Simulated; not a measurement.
**SiN+ (triplet): the correlation ladder at distance Si1–N2 = 6.183 Å, cc-pVDZ**

How much of the correlation energy of SiN+ (triplet) does each wave-function method recover here?

Method: cc-pVDZ, core rule «outside noble gas», up to 6 orbitals frozen; program: unnamed code, Gaussian basis.

The runs, in order: UHF; CCSD(T) on ROHF; CCSD(T) on UHF; BCCD(T) on ROHF; CISD as a restricted active space (open shells left free, so some higher excitations enter); CCSDT(Q) on ROHF; CCSDT(Q) on UHF; CCSDTQ on UHF; CASSCF and MRCISD+Q, 4 electrons in 4 orbitals; CASSCF and NEVPT2, 4 electrons in 4 orbitals; CASSCF and MRCISD+Q, 8 electrons in 8 orbitals; CASSCF and NEVPT2, 8 electrons in 8 orbitals; Full CI; Full CI in the symmetry of the determinant.

1 further run of the same task is left out (for a known fault of the program). Runs told in other sessions of the task aren't counted.

## Step 1: The geometry

The geometry derives from a PBE0/def2-TZVP stationary point (not a proven minimum). One bond is set to the value named and the two fragments are kept rigid.

2 atoms, charge 1, spin multiplicity 3.

Atoms are counted from 1 here; the program's logs count them from 0.

No contacts short enough for the rule that draws bonds.

In the tables R marks a restricted open-shell determinant and U an unrestricted one; 'pair' is the active space of 4 electrons in 4 orbitals; 'valence' is the active space of 8 electrons in 8 orbitals; energies count from the table's Hartree-Fock row.

## Step 2: UHF

in.yaml

```yaml
crystal:
  periodic: [false, false, false]
  atoms:
    - {symbol: Si, position_ang: [0.000000, 0.000000, 0.000000]}
    - {symbol: N, position_ang: [0.000000, 0.000000, 6.183000]}
basis:
  gaussian: {orbitals: cc-pVDZ}
total_charge: 1
magnetization: {spin_polarized: true, initial_magnetization: 2}
hamiltonian: {xc: hf}
output: {orbitals: {seedname: orbitals}}
```

Started as:

```bash
> dft run in.yaml --threads 1 --pin off --events-out ev --progress --plain --max-ram 4096MiB --backend cpu
```

What it wrote:

```text
Functional definition: HF
  name "HF"
  cite "Fock, Z. Phys. 61, 126 (1930) doi:10.1007/BF01340294"
  parent pbe
  exchange = exact_x
  correlation = 0
321 factors; integrals over basis functions are off by at most 9.6e-5 eV
mean field evaluation 1: about -9314.0320 eV, gradient 2.8e1 eV
mean field evaluation 2: about -9314.0898 eV, gradient 2.8e1 eV
mean field evaluation 4: about -9315.1113 eV, gradient 2.3e1 eV
mean field evaluation 8: about -9312.0362 eV, gradient 3.2e1 eV
mean field evaluation 16: about -9332.4206 eV, gradient 3.4e-3 eV
mean field evaluation 32: about -9332.4286 eV, gradient 4.7e-5 eV
mean field evaluation 64: about -9332.4260 eV, gradient 2.9e-2 eV
mean field evaluation 96: about -9332.4280 eV, gradient 2.3e-3 eV
mean field evaluation 128: about -9329.8319 eV, gradient 1.2e1 eV
mean field evaluation 160: about -9330.7341 eV, gradient 6.6e-1 eV
mean field evaluation 192: about -9156.1209 eV, gradient 5.5e1 eV
mean field -9332.42856548 eV, -342.9604240342 hartree, gradient 7.5e-6 eV, S^2 3.016605; 5 other end points of the search recorded, 0 dependent functions left out
reference -9332.42856548 eV, -342.9604240342 hartree; 11, 9 occupied and 21, 23 virtual orbitals, 321 factors
Total energy: -9332.42856548 eV, -342.9604240342 hartree
```

Wall time 0.48 s (1 thread of AMD EPYC 7R13, shared host).

From the report: ⟨S²⟩ of the determinant 3.017 (pure triplet: 2.00). The determinant of HF (⟨S²⟩ 3.02) is far from a pure spin state, so its energy mixes those of several spin states; that is harmless only where they are near-degenerate.

## Step 3: CCSD(T) on ROHF

in.yaml

```yaml
crystal:
  periodic: [false, false, false]
  atoms:
    - {symbol: Si, position_ang: [0.000000, 0.000000, 0.000000]}
    - {symbol: N, position_ang: [0.000000, 0.000000, 6.183000]}
basis:
  gaussian: {orbitals: cc-pVDZ}
total_charge: 1
magnetization: {spin_polarized: false, initial_magnetization: 2}
correlation: {method: ccsd_t, electrons: outside_noble_gas}
```

Launched as before.

What it wrote, shortened:

```text
Functional definition: HF
  name "HF"
  cite "Fock, Z. Phys. 61, 126 (1930) doi:10.1007/BF01340294"
  parent pbe
[...]
321 factors; integrals over basis functions are off by at most 9.6e-5 eV
[...]
mean field -9328.45353845 eV, -342.8143444852 hartree, gradient 1.9e-6 eV, S^2 2.000000; 29 other end points of the search recorded, 0 dependent functions left out
[...]
determinant -9328.45353845 eV, -342.8143444852 hartree, with singles and doubles -9333.12325722 eV, -342.9859534847 hartree
determinant -9328.45298019 eV, -342.8143239694 hartree, with singles and doubles -9333.12284549 eV, -342.9859383538 hartree
determinant -9328.44746028 eV, -342.8141211164 hartree, with singles and doubles -9333.15690825 eV, -342.9871901373 hartree
determinant -9328.42419201 eV, -342.8132660234 hartree, with singles and doubles -9333.14593096 eV, -342.9867867294 hartree
[...]
determinant -9324.98495989 eV, -342.6868765743 hartree, with singles and doubles -9333.92510224 eV, -343.0154207458 hartree
determinant -9324.98495989 eV, -342.6868765743 hartree, with singles and doubles -9336.22853055 eV, -343.1000701748 hartree
unrestricted determinant -9332.42856548 eV, -342.9604240342 hartree, S^2 3.0166
6 core orbitals not correlated: weight in the atoms' cores, before any rotation towards them, 1.000 or more for the frozen orbitals, at most 0.000 for the correlated occupied ones
reference -9326.04826355 eV, -342.7259522628 hartree; 5, 3 occupied and 21, 23 virtual orbitals, 321 factors
second order -8.39356013 eV of doubles, -0.24819243 eV of singles
cycle   1  -10.18235122 eV  change    8.2e-7 eV  update   6.6e-7
[...]
cycle   3  -10.18234853 eV  change    1.0e-6 eV  update   4.7e-7
perturbative correction -0.12845666 eV, -0.0047206952 hartree
WARN: these amplitudes may be one of several solutions (largest doubles amplitude 0.17, level shift 12.24 eV)
Total energy: -9336.35906874 eV, -343.1048673646 hartree
```

Wall time 5.5 s (1 thread of AMD EPYC 7R13, shared host).

From the report: correlation -10.3108 eV; T1 0.415; largest double amplitude 0.17. The report flags that the cluster equations may have other roots.

## Step 4: CCSD(T) on UHF

Edit in.yaml of step 3 so:

```diff
@@ -8,3 +8,3 @@
 total_charge: 1
-magnetization: {spin_polarized: false, initial_magnetization: 2}
+magnetization: {spin_polarized: true, initial_magnetization: 2}
 correlation: {method: ccsd_t, electrons: outside_noble_gas}
```

Launched as before.

What it wrote, shortened:

```text
Functional definition: HF
  name "HF"
  cite "Fock, Z. Phys. 61, 126 (1930) doi:10.1007/BF01340294"
  parent pbe
[...]
321 factors; integrals over basis functions are off by at most 9.6e-5 eV
[...]
mean field -9332.42856548 eV, -342.9604240342 hartree, gradient 5.0e-6 eV, S^2 3.016605; 18 other end points of the search recorded, 0 dependent functions left out
determinant -9332.42856548 eV, -342.9604240342 hartree, with singles and doubles -9336.23575415 eV, -343.1003356369 hartree
determinant -9332.42795809 eV, -342.9604017131 hartree, with singles and doubles -9336.23525177 eV, -343.1003171749 hartree
determinant -9330.76499663 eV, -342.8992890063 hartree, with singles and doubles -9335.24621505 eV, -343.0639707460 hartree
determinant -9330.76438839 eV, -342.8992666539 hartree, with singles and doubles -9335.24568963 eV, -343.0639514373 hartree
[...]
determinant -9330.76408570 eV, -342.8992555306 hartree, with singles and doubles -9335.24612011 eV, -343.0639672568 hartree
determinant -9330.76362912 eV, -342.8992387515 hartree, with singles and doubles -9335.24525712 eV, -343.0639355427 hartree
determinant -9332.42856548 eV, -342.9604240342 hartree, with singles and doubles -9336.23594861 eV, -343.1003427835 hartree
determinant -9332.42795809 eV, -342.9604017131 hartree, with singles and doubles -9336.23546105 eV, -343.1003248659 hartree
6 core orbitals not correlated: weight in the atoms' cores, before any rotation towards them, 1.000 or more for the frozen orbitals, at most 0.000 for the correlated occupied ones
reference -9332.42856548 eV, -342.9604240342 hartree; 5, 3 occupied and 21, 23 virtual orbitals, 321 factors
second order -2.87105755 eV of doubles, -0.00000000 eV of singles
cycle   1  -3.80738003 eV  change    3.1e-6 eV  update   2.8e-6
perturbative correction -0.03447505 eV, -0.0012669348 hartree
Total energy: -9336.27042056 eV, -343.1016096042 hartree
```

Run time: 2.8 s. Hardware: 1 thread of AMD EPYC 7R13, shared host.

From the report: ⟨S²⟩ of the determinant 3.017 (pure triplet: 2.00); correlation -3.8419 eV; T1 0.008; largest double amplitude 0.11. The determinant of CCSD(T) (⟨S²⟩ 3.02) is far from a pure spin state, so its energy mixes those of several spin states; high orders of coupled cluster remove much of that, low ones don't.

## Step 5: BCCD(T) on ROHF

Edit in.yaml of step 4 so:

```diff
@@ -8,3 +8,3 @@
 total_charge: 1
-magnetization: {spin_polarized: true, initial_magnetization: 2}
-correlation: {method: ccsd_t, electrons: outside_noble_gas}
+magnetization: {spin_polarized: false, initial_magnetization: 2}
+correlation: {method: bccd_t, electrons: outside_noble_gas}
```

Launched as before.

What it wrote, shortened:

```text
Functional definition: HF
  name "HF"
  cite "Fock, Z. Phys. 61, 126 (1930) doi:10.1007/BF01340294"
  parent pbe
[...]
321 factors; integrals over basis functions are off by at most 9.6e-5 eV
[...]
mean field -9328.45353845 eV, -342.8143444852 hartree, gradient 1.9e-6 eV, S^2 2.000000; 29 other end points of the search recorded, 0 dependent functions left out
[...]
determinant -9328.45353845 eV, -342.8143444852 hartree, with singles and doubles -9333.12325722 eV, -342.9859534847 hartree
determinant -9328.45298019 eV, -342.8143239694 hartree, with singles and doubles -9333.12284549 eV, -342.9859383538 hartree
determinant -9328.44746028 eV, -342.8141211164 hartree, with singles and doubles -9333.15690825 eV, -342.9871901373 hartree
determinant -9328.42419201 eV, -342.8132660234 hartree, with singles and doubles -9333.14593096 eV, -342.9867867294 hartree
[...]
determinant -9324.98495989 eV, -342.6868765743 hartree, with singles and doubles -9333.92510224 eV, -343.0154207458 hartree
determinant -9324.98495989 eV, -342.6868765743 hartree, with singles and doubles -9336.22853055 eV, -343.1000701748 hartree
unrestricted determinant -9332.42856548 eV, -342.9604240342 hartree, S^2 3.0166
6 core orbitals not correlated: weight in the atoms' cores, before any rotation towards them, 1.000 or more for the frozen orbitals, at most 0.000 for the correlated occupied ones
reference -9326.04826355 eV, -342.7259522628 hartree; 5, 3 occupied and 21, 23 virtual orbitals, 321 factors
second order -8.39356013 eV of doubles, -0.24819243 eV of singles
cycle   1  -11.18139532 eV  change    -1.0e0 eV  update   1.3e-1
[...]
cycle  18  -10.18290670 eV  change    3.1e-6 eV  update   1.7e-6
perturbative correction -0.03600448 eV, -0.0013231403 hartree
WARN: these amplitudes may be one of several solutions (largest doubles amplitude 0.11, level shift 12.24 eV)
Total energy: -9336.26717472 eV, -343.1014903219 hartree
```

It took 6.5 s on 1 thread of AMD EPYC 7R13, shared host.

From the report: correlation -10.2189 eV; largest double amplitude 0.11. The report flags that the cluster equations may have other roots.

## Step 6: CISD as a restricted active space (open shells left free, so some higher excitations enter)

Edit in.yaml of step 5 so:

```diff
@@ -9,2 +9,2 @@
 magnetization: {spin_polarized: false, initial_magnetization: 2}
-correlation: {method: bccd_t, electrons: outside_noble_gas}
+correlation: {active_space: {ras: {orbitals: [3, 2, 21], electrons: 8, max_holes: 2, max_particles: 2}, fixed_orbitals: true}}
```

The command is unchanged.

What it wrote, shortened:

```text
Functional definition: HF
  name "HF"
  cite "Fock, Z. Phys. 61, 126 (1930) doi:10.1007/BF01340294"
  parent pbe
[...]
321 factors; integrals over basis functions are off by at most 9.6e-5 eV
[...]
mean field -9328.45353845 eV, -342.8143444852 hartree, gradient 1.9e-6 eV, S^2 2.000000; 28 other end points of the search recorded, 0 dependent functions left out
reference -9328.45353845 eV, -342.8143444852 hartree; 11, 9 occupied and 21, 23 virtual orbitals, 321 factors
state -9333.86988031 eV, -343.0133913772 hartree
Total energy: -9333.86988031 eV, -343.0133913772 hartree
```

It took 1.9 s on 1 thread of AMD EPYC 7R13, shared host.

From the report: 9,408 determinants.

## Step 7: CCSDT(Q) on ROHF

Edit in.yaml of step 6 so:

```diff
@@ -9,2 +9,2 @@
 magnetization: {spin_polarized: false, initial_magnetization: 2}
-correlation: {active_space: {ras: {orbitals: [3, 2, 21], electrons: 8, max_holes: 2, max_particles: 2}, fixed_orbitals: true}}
+correlation: {method: ccsdt_q, electrons: outside_noble_gas}
```

Launched as before.

What it wrote, shortened:

```text
Functional definition: HF
  name "HF"
  cite "Fock, Z. Phys. 61, 126 (1930) doi:10.1007/BF01340294"
  parent pbe
[...]
517 factors; integrals over basis functions are off by at most 3.1e-8 eV
[...]
mean field -9328.45354128 eV, -342.8143445890 hartree, gradient 1.9e-6 eV, S^2 2.000000; 29 other end points of the search recorded, 0 dependent functions left out
[...]
determinant -9328.45354128 eV, -342.8143445890 hartree, with singles and doubles -9333.12316295 eV, -342.9859500203 hartree
determinant -9328.45298301 eV, -342.8143240733 hartree, with singles and doubles -9333.12275127 eV, -342.9859348913 hartree
determinant -9328.44746356 eV, -342.8141212369 hartree, with singles and doubles -9333.15692177 eV, -342.9871906341 hartree
determinant -9328.42419482 eV, -342.8132661267 hartree, with singles and doubles -9333.14594866 eV, -342.9867873797 hartree
[...]
determinant -9324.98495796 eV, -342.6868765032 hartree, with singles and doubles -9333.92511809 eV, -343.0154213281 hartree
determinant -9324.98495796 eV, -342.6868765032 hartree, with singles and doubles -9336.22854956 eV, -343.1000708734 hartree
unrestricted determinant -9332.42857006 eV, -342.9604242023 hartree, S^2 3.0166
6 core orbitals not correlated: weight in the atoms' cores, before any rotation towards them, 1.000 or more for the frozen orbitals, at most 0.000 for the correlated occupied ones
reference -9326.04826319 eV, -342.7259522497 hartree; 5, 3 occupied and 21, 23 virtual orbitals, 517 factors
second order -8.39358580 eV of doubles, -0.24819279 eV of singles
cycle   1  -10.18236358 eV  change    2.4e-6 eV  update   2.3e-2
[...]
cycle  27  -10.23145661 eV  change    3.1e-7 eV  update   1.5e-7
perturbative correction -0.00573051 eV, -0.0002105924 hartree
WARN: these amplitudes may be one of several solutions (largest doubles amplitude 0.18, level shift 12.24 eV)
Total energy: -9336.28545031 eV, -343.1021619372 hartree
```

Run time: 22 s. Hardware: 1 thread of AMD EPYC 7R13, shared host; peak memory 0.31 GiB.

From the report: correlation -10.2372 eV; T1 0.415; largest double amplitude 0.18. The report flags that the cluster equations may have other roots.

## Step 8: CCSDT(Q) on UHF

Edit in.yaml of step 7 so:

```diff
@@ -8,3 +8,3 @@
 total_charge: 1
-magnetization: {spin_polarized: false, initial_magnetization: 2}
+magnetization: {spin_polarized: true, initial_magnetization: 2}
 correlation: {method: ccsdt_q, electrons: outside_noble_gas}
```

Same command.

What it wrote, shortened:

```text
Functional definition: HF
  name "HF"
  cite "Fock, Z. Phys. 61, 126 (1930) doi:10.1007/BF01340294"
  parent pbe
[...]
517 factors; integrals over basis functions are off by at most 3.1e-8 eV
[...]
mean field -9332.42857006 eV, -342.9604242023 hartree, gradient 5.1e-6 eV, S^2 3.016606; 18 other end points of the search recorded, 0 dependent functions left out
determinant -9332.42857006 eV, -342.9604242023 hartree, with singles and doubles -9336.23576848 eV, -343.1003361638 hartree
determinant -9332.42796263 eV, -342.9604018799 hartree, with singles and doubles -9336.23526610 eV, -343.1003177014 hartree
determinant -9330.76500071 eV, -342.8992891563 hartree, with singles and doubles -9335.24623185 eV, -343.0639713634 hartree
determinant -9330.76467975 eV, -342.8992773613 hartree, with singles and doubles -9335.24579156 eV, -343.0639551831 hartree
[...]
determinant -9330.76363357 eV, -342.8992389151 hartree, with singles and doubles -9335.24528928 eV, -343.0639367247 hartree
determinant -9332.42857006 eV, -342.9604242023 hartree, with singles and doubles -9336.23596294 eV, -343.1003433100 hartree
determinant -9332.42796263 eV, -342.9604018799 hartree, with singles and doubles -9336.23547551 eV, -343.1003253975 hartree
6 core orbitals not correlated: weight in the atoms' cores, before any rotation towards them, 1.000 or more for the frozen orbitals, at most 0.000 for the correlated occupied ones
reference -9332.42857006 eV, -342.9604242023 hartree; 5, 3 occupied and 21, 23 virtual orbitals, 517 factors
second order -2.87106946 eV of doubles, -0.00000000 eV of singles
cycle   1  -3.52694196 eV  change   -6.6e-1 eV  update   6.5e-2
[...]
cycle  11  -3.85384225 eV  change    5.8e-7 eV  update   8.1e-7
perturbative correction -0.00088421 eV, -0.0000324943 hartree
Total energy: -9336.28329652 eV, -343.1020827869 hartree
```

Wall time 6.5 s (1 thread of AMD EPYC 7R13, shared host).

From the report: ⟨S²⟩ of the determinant 3.017 (pure triplet: 2.00); correlation -3.8547 eV; T1 0.007; largest double amplitude 0.11. The determinant of CCSDT(Q) (⟨S²⟩ 3.02) is far from a pure spin state, so its energy mixes those of several spin states; high orders of coupled cluster remove much of that, low ones don't.

## Step 9: CCSDTQ on UHF

Edit in.yaml of step 8 so:

```diff
@@ -9,2 +9,2 @@
 magnetization: {spin_polarized: true, initial_magnetization: 2}
-correlation: {method: ccsdt_q, electrons: outside_noble_gas}
+correlation: {method: ccsdtq, electrons: outside_noble_gas}
```

Started as:

```bash
> dft run in.yaml --threads 2 --pin off --events-out ev --progress --plain --max-ram 24576MiB --backend cuda --devices 0, --max-vram 18GiB
```

What it wrote, shortened:

```text
Functional definition: HF
  name "HF"
  cite "Fock, Z. Phys. 61, 126 (1930) doi:10.1007/BF01340294"
  parent pbe
[...]
517 factors; integrals over basis functions are off by at most 3.1e-8 eV
[...]
mean field -9332.42857006 eV, -342.9604242023 hartree, gradient 5.1e-6 eV, S^2 3.016606; 16 other end points of the search recorded, 0 dependent functions left out
determinant -9332.42857006 eV, -342.9604242023 hartree, with singles and doubles -9336.23576767 eV, -343.1003361341 hartree
determinant -9332.42796263 eV, -342.9604018799 hartree, with singles and doubles -9336.23526527 eV, -343.1003176710 hartree
determinant -9330.76500071 eV, -342.8992891563 hartree, with singles and doubles -9335.24621532 eV, -343.0639707558 hartree
determinant -9330.76498390 eV, -342.8992885388 hartree, with singles and doubles -9335.24617016 eV, -343.0639690961 hartree
[...]
determinant -9330.76408381 eV, -342.8992554610 hartree, with singles and doubles -9335.24612945 eV, -343.0639676002 hartree
determinant -9330.76363357 eV, -342.8992389151 hartree, with singles and doubles -9335.24527151 eV, -343.0639360714 hartree
determinant -9332.42857006 eV, -342.9604242023 hartree, with singles and doubles -9336.23596233 eV, -343.1003432875 hartree
determinant -9332.42796263 eV, -342.9604018799 hartree, with singles and doubles -9336.23547486 eV, -343.1003253736 hartree
6 core orbitals not correlated: weight in the atoms' cores, before any rotation towards them, 1.000 or more for the frozen orbitals, at most 0.000 for the correlated occupied ones
reference -9332.42857006 eV, -342.9604242023 hartree; 5, 3 occupied and 21, 23 virtual orbitals, 517 factors
second order -2.87106946 eV of doubles, -0.00000000 eV of singles
cycle   1  -3.52694242 eV  change   -6.6e-1 eV  update   6.5e-2
[...]
cycle  69  -3.85497736 eV  change  -4.0e-13 eV  update   8.8e-7
Total energy: -9336.28354742 eV, -343.1020920074 hartree
```

It took 72 s on 1 × H100 (card shared with other runs) with 2 threads of AMD EPYC 7R13, shared host; peak host memory 0.85 GiB.

From the report: ⟨S²⟩ of the determinant 3.017 (pure triplet: 2.00); correlation -3.8550 eV; T1 0.007; largest double amplitude 0.11. The determinant of CCSDTQ (⟨S²⟩ 3.02) is far from a pure spin state, so its energy mixes those of several spin states; high orders of coupled cluster remove much of that, low ones don't.

## Step 10: CASSCF and MRCISD+Q, 4 electrons in 4 orbitals

in.yaml

```yaml
crystal:
  periodic: [false, false, false]
  atoms:
    - {symbol: Si, position_ang: [0.000000, 0.000000, 0.000000]}
    - {symbol: N, position_ang: [0.000000, 0.000000, 6.183000]}
basis:
  gaussian: {orbitals: cc-pVDZ}
total_charge: 1
magnetization: {spin_polarized: false, initial_magnetization: 2}
correlation: {method: fic_mrcisd_q, electrons: outside_noble_gas, active_space: {window: {electrons: 4, orbitals: 4}}}
```

Started as:

```bash
> dft run in.yaml --threads 1 --pin off --events-out ev --progress --plain --max-ram 4096MiB --backend cpu
```

What it wrote, shortened:

```text
Functional definition: HF
  name "HF"
  cite "Fock, Z. Phys. 61, 126 (1930) doi:10.1007/BF01340294"
  parent pbe
[...]
321 factors; integrals over basis functions are off by at most 9.6e-5 eV
[...]
mean field -9328.45353845 eV, -342.8143444852 hartree, gradient 1.9e-6 eV, S^2 2.000000; 28 other end points of the search recorded, 0 dependent functions left out
reference -9328.45353845 eV, -342.8143444852 hartree; 11, 9 occupied and 21, 23 virtual orbitals, 321 factors
state -9332.24011463 eV, -342.9534985930 hartree
contracted CI cycle   1: correlation 0.00000000 eV, 0.0000000000 hartree, residual 1.56e1 eV
contracted CI cycle   2: correlation -3.73156150 eV, -0.1371323557 hartree, residual 1.57e0 eV
contracted CI cycle   3: correlation -3.79392686 eV, -0.1394242405 hartree, residual 3.33e-1 eV
[...]
contracted CI cycle  13: correlation -3.88364350 eV, -0.1427212661 hartree, residual 8.36e-4 eV
contracted CI cycle  14: correlation -3.88364353 eV, -0.1427212671 hartree, residual 8.74e-4 eV
contracted CI cycle  15: correlation -3.88364355 eV, -0.1427212679 hartree, residual 6.38e-4 eV
contracted CI cycle  16: correlation -3.88364356 eV, -0.1427212683 hartree, residual 4.30e-4 eV
contracted CI cycle  17: correlation -3.88364356 eV, -0.1427212685 hartree, residual 2.95e-4 eV
contracted CI cycle  18: correlation -3.88364357 eV, -0.1427212686 hartree, residual 1.56e-4 eV
contracted CI cycle  19: correlation -3.88364357 eV, -0.1427212686 hartree, residual 7.66e-5 eV
state -9328.98679178 eV, -342.8339411834 hartree; corrected -9333.34079755 eV, -342.9939479444 hartree
state -9332.24011463 eV, -342.9534985930 hartree; corrected -9336.34706130 eV, -343.1044260995 hartree
the orbitals are reached from those of the next higher spin: the first search ends at -9328.99761286 eV, -342.8343388510 hartree
Total energy: -9336.34706130 eV, -343.1044260995 hartree
```

It took 4.5 s on 1 thread of AMD EPYC 7R13, shared host.

From the report: 10 determinants; active occupations 1.00, 1.00, 1.00, 1.00.

[end of part 1 of 2]
